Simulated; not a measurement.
# PBE against other levels and measurement: rock-salt MgSe

Programs: an electronic-structure code.

### Question
For which of these properties of rock-salt MgSe does PBE miss the measurement, in which direction and by how much: lattice constant a, formation enthalpy?

### Answer
PBE is well off the measurement for the lattice constant a (+0.88 %); formation enthalpy (+0.279 eV/atom, at least halved by r²SCAN, HSE06).

```csv
property,PBE,LDA,PBEsol,r²SCAN,HSE06,reference,PBE less reference
equilibrium lattice constant a (Å),5.508,5.391,5.450,5.472,5.465,5.46*,+0.88 %
bulk modulus B0 (GPa),60.6,69.1,64.7,66.2,66.3,–,–
cohesive energy (eV/atom),3.30,3.94,3.62,3.58,3.36,–,–
"band gap (eV), at the measured cell, all with SOC",1.68 (indirect),1.51,1.63,2.35,2.52,–,–
zone-centre TO phonon frequency (cm⁻¹),172,196,–,183,181,–,–
LO(Γ) frequency (cm⁻¹),298,312,–,315,–,–,–
elastic constant C11 (GPa),114,136,127,125,125,–,–
elastic constant C44 (GPa),42.3,45.7,43.0,48.4,46.4,–,–
Voigt–Reuss–Hill shear modulus (GPa),41.4,47.3,44.3,46.5,45.4,–,–
formation enthalpy (eV/atom),-1.241,-1.293,-1.263,-1.462,-1.402,-1.52*,+0.279 eV/atom
"Γ–Γ gap (eV), at the measured cell, all with SOC",2.44,2.20,2.33,3.35,3.42,–,–
```

Where no measured value is used, PBE differs from HSE06 by -8.6 % in the bulk modulus; from HSE06 by -0.06 eV/atom in the cohesive energy; from HSE06 by -0.84 eV in the band gap; from HSE06 by -5.0 % in the zone-centre TO phonon frequency; from r²SCAN by -5.4 % in the zone-centre LO phonon frequency; from HSE06 by -8.8 % in the elastic constant C11; from HSE06 by -8.8 % in the elastic constant C44; from HSE06 by -8.8 % in the Voigt–Reuss–Hill shear modulus; from HSE06 by -0.98 eV in the direct gap at Γ.

A star marks values at room or unstated temperature without corrections; heat and zero-point motion as a rule enlarge cells and lower moduli and gaps.

Called well off beyond 0.250 eV/atom for the formation enthalpy (bounds picked here from the quality of each reference); against an uncorrected reference the lattice constant a is called beyond 0.5 % where a correction would as a rule widen the miss, else beyond 3 %.

Free atoms are spin-polarised, in the lowest state found; at levels without +SOC their spin–orbit coupling is left out.

Differences are worked out from the printed values.

The references are measured values: lattice constant a room temperature, formation enthalpy room temperature.

Unless a row names a cell, each level is at its own relaxed cell.

Density-functional gaps are differences of (generalised) Kohn–Sham levels.

The formation enthalpy also rests on metallic Mg, where exact exchange is sensitive to the k mesh (HSE06); MgSe itself is an insulator. The program's density-functional and Hartree–Fock values are scalar-relativistic unless marked +SOC, with PAW data made under PBE.

References as tabulated in Lucero et al. (2012), arXiv:1111.4515; Zhang et al. (2018), doi:10.1038/s41524-018-0065-z.
